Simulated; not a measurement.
Spinel CdIn₂S₄ was calculated with PBE (plane waves, PAW).

Run with plane-wave cutoff 520 eV, 6×6×6 k mesh, Fermi–Dirac smearing 0.01 eV, scalar-relativistic PAW data made under PBE.

Results at a series of volumes:

```json
[
 {"V (Å³/atom)": "22.919", "E − E_lowest (meV/atom)": "8.23"},
 {"V (Å³/atom)": "23.396", "E − E_lowest (meV/atom)": "1.98"},
 {"V (Å³/atom)": "23.874", "E − E_lowest (meV/atom)": "0.00"},
 {"V (Å³/atom)": "24.351", "E − E_lowest (meV/atom)": "1.82"},
 {"V (Å³/atom)": "24.828", "E − E_lowest (meV/atom)": "7.03"}
]
```

Q: Estimate the bulk modulus and its pressure derivative from these points.

A: V0 = 23.874 Å³/atom, B0 = 63.7 GPa, B′ = 4.8 (fit to the energies at full precision).

Shape and atoms are relaxed at each volume.

Measured, for comparison: bulk modulus 78 GPa (temperature not stated, not corrected to a static lattice, high-pressure X-ray diffraction (their note d); as tabulated in Krasnenko and Brik (2014), arXiv:1310.3228); equilibrium volume per atom 22.73 Å³/atom (temperature not stated, not corrected to a static lattice; as tabulated in Krasnenko and Brik (2014), arXiv:1310.3228). Computed less measured: bulk modulus -18 %, equilibrium volume per atom +5.0 %.

Spin–orbit coupling is not included.

Computing time: about 18 core-minutes (a rough figure).
